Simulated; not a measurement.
We consider zinc-blende HgSe, described by r²SCAN+rVV10 (plane waves, PAW).

Run with plane-wave cutoff 560 eV, 10×10×10 k mesh, Fermi–Dirac smearing 0.01 eV, scalar-relativistic PAW data made under PBE.

Cell (relaxed at this level):

```cif
data_Hg4Se4
_chemical_formula_sum 'Hg4 Se4'
_space_group_name_H-M_alt 'F-43m'
_space_group_IT_number 216
_space_group_name_Hall 'F -4 2 3'
_cell_length_a 6.14437
_cell_length_b 6.14437
_cell_length_c 6.14437
_cell_angle_alpha 90.000
_cell_angle_beta 90.000
_cell_angle_gamma 90.000
loop_
_atom_site_label
_atom_site_type_symbol
_atom_site_symmetry_multiplicity
_atom_site_Wyckoff_symbol
_atom_site_fract_x
_atom_site_fract_y
_atom_site_fract_z
_atom_site_occupancy
Hg1 Hg 4 a 0.00000 0.00000 0.00000 1
Se1 Se 4 d 0.75000 0.75000 0.75000 1
```
(The calculation used a cell of 2 atoms; values per cell refer to that cell.)

**Question.** Estimate the bulk modulus B0 and pressure derivative B′ of the bulk modulus that the calculation returns.

**Answer.** 
- bulk modulus B0: 53.6 GPa
- pressure derivative B′ of the bulk modulus: 5.0

The run finds no gap.

Measured, for comparison: bulk modulus 50 GPa (temperature not stated, not corrected to a static lattice, our sources range from 48.5 to 51.6; as tabulated in Toher et al. (2017), arXiv:1611.05714). Computed (rounded) less measured: bulk modulus +7 % (+4 % to +11 % over the range). A static lattice is as a rule a little smaller and stiffer than an uncorrected measurement, which narrows the difference in the bulk modulus and would widen misses of the other sign.

Spin–orbit coupling is not included; it can open a gap where bands touch, and shift volumes and moduli.

Static lattice: no zero-point or thermal effects.

Computing time: very roughly 3 core-minutes.

The program is an electronic-structure code.
